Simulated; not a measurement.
Q: SnSe2 (CdI2 type, P-3m1) is relaxed with PBE+D3(BJ) in a plane-wave PAW code. What lattice parameters of the conventional cell result?

A: a = 3.841 Å, c = 6.008 Å.

Q: Give the free coordinates with the occupied sites.

A: In one choice of origin and axes:

```csv
atom,site,symmetry,x,y,z
Sn,1a,-3m.,0.0000,0.0000,0.0000
Se,2d,3m.,0.3333,0.6667,0.2651
```

Q: Is it a metal or does it have a gap at this level?

A: A gap of 0.34 eV, indirect.

Measured, for comparison: gap (eV) 0.98 [indirect; temperature not stated; as given in Joseph M. Gonzalez, Ivan I. Oleynik, Physical review. B. (2016), arXiv:1609.04381] against 0.34; c (Å) 6.140 [temperature not stated; as given in Joseph M. Gonzalez, Ivan I. Oleynik, Physical review. B. (2016), arXiv:1609.04381] against 6.008. The calculation is for a static lattice.

The PBE+D3(BJ) relaxation kept the symmetry of its start; of distortions, only those at the zone centre were tested. Spin–orbit coupling is left out.

Potentials: the later of the program's two PAW sets.
